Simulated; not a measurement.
# CHAlO (quintet): inputs that go wrong

3 inputs are run for CHAlO (quintet) as typed; the log has to tell whether the result can be used and what must change.

Method: the settings change from run to run; program: unnamed code, Gaussian basis.

31 further runs of the same task are left out: 15 that didn't finish, 16 set aside as unsound or not needed.

### Step 1. The geometry

The geometry is a PBE0/def2-TZVP stationary point (not a proven minimum) of the parent state, kept for this charge and spin.

4 atoms, charge 0, spin multiplicity 5.

Atoms are counted from 1 here; the program's logs count them from 0.

Bond lengths: C1–Al2 1.857 Å, C1–H4 1.080 Å, Al2–O3 1.597 Å. Angles: Al2–C1–H4 180.0°, C1–Al2–O3 180.0°.

Geometry (Å):

```
C     0.0000    0.0000    1.0577
Al    0.0000    0.0000   -0.7992
O     0.0000    0.0000   -2.3960
H     0.0000    0.0000    2.1375
```

### Step 2. Attempt 1

Input file in.yaml:

```yaml
crystal:
  periodic: [false, false, false]
  atoms:
    - {symbol: C, position_ang: [0.000000, 0.000000, 1.057693]}
    - {symbol: Al, position_ang: [0.000000, 0.000000, -0.799174]}
    - {symbol: O, position_ang: [0.000000, 0.000000, -2.396024]}
    - {symbol: H, position_ang: [0.000000, 0.000000, 2.137505]}
basis:
  gaussian: {orbitals: cc-pVDZ}
magnetization: {spin_polarized: false, initial_magnetization: 4}
correlation: {method: fic_mrcisd_q, electrons: all, active_space: {window: {electrons: 6, orbitals: 6}, states: [{multiplicity: 5, weights: [1, 1]}], root: 5}}
```

Run with:

```
> dft run in.yaml --threads 1 --pin off --events-out ev --progress --plain --max-ram 2393MiB
```

Log:

```text
Error: the active space averages no state 5, counted from zero
```

Run time: 0.06 s. Hardware: 1 thread of AMD EPYC, shared host.

What is wrong: The run was refused. The root asked for lies beyond the states averaged. Cure: average more states or name a lower root.

### Step 3. Attempt 2

Input file in.yaml:

```yaml
crystal:
  periodic: [false, false, false]
  atoms:
    - {symbol: C, position_ang: [0.000000, 0.000000, 1.057693]}
    - {symbol: Al, position_ang: [0.000000, 0.000000, -0.799174]}
    - {symbol: O, position_ang: [0.000000, 0.000000, -2.396024]}
    - {symbol: H, position_ang: [0.000000, 0.000000, 2.137505]}
basis:
  gaussian: {orbitals: cc-pVDZ}
magnetization: {spin_polarized: false, initial_magnetization: 4}
correlation: {active_space: {window: {electrons: 6, orbitals: 6}, states: [{multiplicity: 5, irrep: 12, weights: [1]}]}}
scf: {omitted_lower_state_checks: [cluster_reference]}
```

Same command.

Log:

```text
Functional definition: HF
  name "HF"
  cite "Fock, Z. Phys. 61, 126 (1930) doi:10.1007/BF01340294"
  parent pbe
  exchange = exact_x
  correlation = 0
these checks for a lower state are left out or cut short: cluster_reference
888 factors; integrals over basis functions are off by at most 1.5e-7 eV
mean field evaluation 1: about -9651.0623 eV, gradient 4.1e1 eV
mean field evaluation 2: about -9651.0675 eV, gradient 4.2e1 eV
mean field evaluation 4: about -9654.2059 eV, gradient 2.5e1 eV
mean field evaluation 8: about -9659.8802 eV, gradient 1.7e0 eV
mean field evaluation 16: about -9659.8991 eV, gradient 1.0e-6 eV
mean field evaluation 32: about -9661.0185 eV, gradient 2.6e-6 eV
mean field evaluation 64: about -9659.1651 eV, gradient 1.4e-6 eV
mean field evaluation 96: about -9657.7535 eV, gradient 4.4e-5 eV
mean field evaluation 128: about -9657.8481 eV, gradient 8.8e-1 eV
mean field evaluation 160: about -9659.8993 eV, gradient 3.8e-2 eV
mean field evaluation 192: about -9655.7166 eV, gradient 2.2e0 eV
mean field evaluation 224: about -9659.8800 eV, gradient 1.6e0 eV
mean field -9661.01853812 eV, -355.0358828024 hartree, gradient 1.6e-6 eV, S^2 6.000000; 21 other end points of the search recorded, 0 dependent functions left out
reference -9661.01853812 eV, -355.0358828024 hartree; 16, 12 occupied and 35, 39 virtual orbitals, 888 factors
Error: the irrep 12 is not accepted for these orbitals, which take A1, B1, B2, A2, or 1 to 4
```

Run time: 15 s. Hardware: 1 thread of AMD EPYC, shared host.

**Diagnosis.** The run stopped with an error. The symmetry label isn't in the molecule's group. To mend it, name an irrep that the log lists.

### Step 4. Attempt 3

Input file in.yaml:

```yaml
crystal:
  periodic: [false, false, false]
  atoms:
    - {symbol: C, position_ang: [0.000000, 0.000000, 1.057693]}
    - {symbol: Al, position_ang: [0.000000, 0.000000, -0.799174]}
    - {symbol: O, position_ang: [0.000000, 0.000000, -2.396024]}
    - {symbol: H, position_ang: [0.000000, 0.000000, 2.137505]}
basis:
  gaussian: {orbitals: def2-TZVPP}
magnetization: {spin_polarized: false, initial_magnetization: 4}
correlation: {method: fci, electrons: all}
accuracy: high
output: {forces: true}
```

Same command.

Log:

```text
Functional definition: HF
  name "HF"
  cite "Fock, Z. Phys. 61, 126 (1930) doi:10.1007/BF01340294"
  parent pbe
  exchange = exact_x
  correlation = 0
1727 factors; integrals over basis functions are off by at most 4.7e-8 eV
mean field evaluation 1: about -9652.6622 eV, gradient 4.5e1 eV
mean field evaluation 2: about -9652.6664 eV, gradient 4.5e1 eV
mean field evaluation 4: about -9654.7988 eV, gradient 3.0e1 eV
mean field evaluation 8: about -9661.6113 eV, gradient 3.2e0 eV
mean field evaluation 16: about -9661.6517 eV, gradient 6.6e-2 eV
mean field evaluation 32: about -9661.6517 eV, gradient 8.4e-8 eV
mean field evaluation 64: about -9661.5782 eV, gradient 4.1e0 eV
mean field evaluation 96: about -9660.5370 eV, gradient 4.2e-2 eV
mean field evaluation 128: about -9659.4106 eV, gradient 2.8e-2 eV
mean field evaluation 160: about -9660.5817 eV, gradient 5.6e-1 eV
mean field evaluation 192: about -9661.6771 eV, gradient 6.6e0 eV
mean field evaluation 224: about -9662.7898 eV, gradient 8.2e-2 eV
mean field evaluation 256: about -9656.9585 eV, gradient 4.8e0 eV
mean field evaluation 288: about -9661.6513 eV, gradient 2.9e-1 eV
mean field -9662.79003846 eV, -355.1009842392 hartree, gradient 2.5e-8 eV, S^2 6.000000; 21 other end points of the search recorded, 0 dependent functions left out
mean field evaluation 320: about -9662.7738 eV, gradient 6.6e0 eV
Error: SIGTERM received: run cancelled behind 325 evaluations of the mean field
```

Run time: 79 s. Hardware: 1 thread of AMD EPYC, shared host.

Diagnosis: The run was cut at its time limit. The job is too large for the time given. Cure: a smaller basis or space, or a lower level; a longer limit helps only where the log shows it near its end.

### Step 5. Summary

```
attempt                  level                  ended                                               cause    time
      1  MRCISD+Q(6,6)/cc-pVDZ                refused  the root asked for lies beyond the states averaged  0.06 s
      2    CASSCF(6,6)/cc-pVDZ    stopped by an error    the symmetry label isn't in the molecule's group    15 s
      3         FCI/def2-TZVPP  cut at its time limit             the job is too large for the time given    79 s
```

1 refused, 1 stopped by an error, 1 cut at its time limit.
